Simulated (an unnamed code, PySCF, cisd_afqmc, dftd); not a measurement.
System: C2F4, charge 0, singlet. C2F4 (1,1,2,2-tetrafluoroethene, SMILES FC(F)=C(F)F).
B3LYP-D3(BJ)/def2-TZVP minimum from the unnamed code:
```xyz
6

C      0.0032     0.0064     0.6604
C     -0.0032    -0.0064    -0.6604
F      0.0249     1.1143     1.3758
F     -0.0115    -1.0873     1.3975
F      0.0115     1.0873    -1.3975
F     -0.0249    -1.1143    -1.3758
```

Property: enthalpy of formation at 298 K (by atomisation, with ideal-gas terms from PySCF's Hessian at B3LYP-D3(BJ)/def2-TZVP and the atoms' measured values of the G2/97 table; no spin-orbit terms), in kJ/mol. UHF or UKS for unpaired electrons; spin-orbit terms are left out. Cores are frozen in correlated methods. Rows without X2C or -DK are non-relativistic. The Monte Carlo rows (phaseless AFQMC, CISD trial, step 0.005/hartree) carry one-sigma bars that omit the constraint's bias. Outlying blocks are dropped, and bars are widened where a walk drifts. Over all cases where full CI ran beside it in this data, AFQMC minus full CI had a median of +0.1 mEh and passed +0.4 mEh in a tenth of the cases. CBS(X,Y): correlation extrapolated as X^-3, Hartree-Fock from the larger set. A bracket is a step between two methods taken in the basis named. Functionals run without relativity, which enters their misses. 'core' is core correlation in cc-pwCVTZ, 'X2C' scalar relativity in cc-pVTZ-DK, both at CCSD(T).

Measured: -157.4 kcal/mol, -658.6 kJ/mol (G2/97 table in ASE (Curtiss et al.)); atomic spin-orbit terms, which the calculations lack, would raise the computed values.

```tsv
level	program	enthalpy of formation at 298 K (kJ/mol)	error against that value
HF/cc-pVTZ	unnamed code	217.1	875.7
PBE-D4/def2-TZVPD	unnamed code + dftd4	-860.4	-201.8
PBE/def2-TZVPD	unnamed code	-851.5	-192.9
B3LYP-D3(BJ)/def2-TZVPD	unnamed code + dftd3	-667.8	-9.2
PBE0/def2-TZVPD	unnamed code	-708.9	-50.3
r2SCANh-D4/def2-TZVPD	unnamed code + dftd4	-666.8	-8.2
CAM-B3LYP-D4/def2-TZVPD	unnamed code + dftd4	-703.1	-44.5
wB97M-V/def2-TZVPD	unnamed code	-693.1	-34.5
CCSD/cc-pVDZ	unnamed code	-374.4	284.2
CCSD(T)/cc-pVDZ	unnamed code	-422.6	236.0
CCSD(T)/cc-pVTZ	unnamed code	-592.5	66.1
CCSDT(Q)/cc-pVDZ	unnamed code	-427.8	230.8
AFQMC/CISD/cc-pVTZ	cisd_afqmc	-594.3 ± 1.2	64.3
CCSD(T)/CBS(cc-pVTZ,cc-pVQZ) + [AFQMC/CISD - CCSD(T)]/cc-pVTZ + core + X2C	unnamed code + cisd_afqmc	-679.9 ± 1.2	-21.3
CCSD(T)/CBS(cc-pVTZ,cc-pVQZ) + [CCSDT(Q) - CCSD(T)]/cc-pVDZ + core + X2C	unnamed code	-683.3	-24.7
```

The tabulated value is an old one and is known to be not negative enough for C2F4. The missing atomic spin-orbit terms explain only part of the gap between it and the two composite rows. The small errors of B3LYP-D3(BJ) and r2SCANh-D4 against it are therefore no proof of their accuracy here.
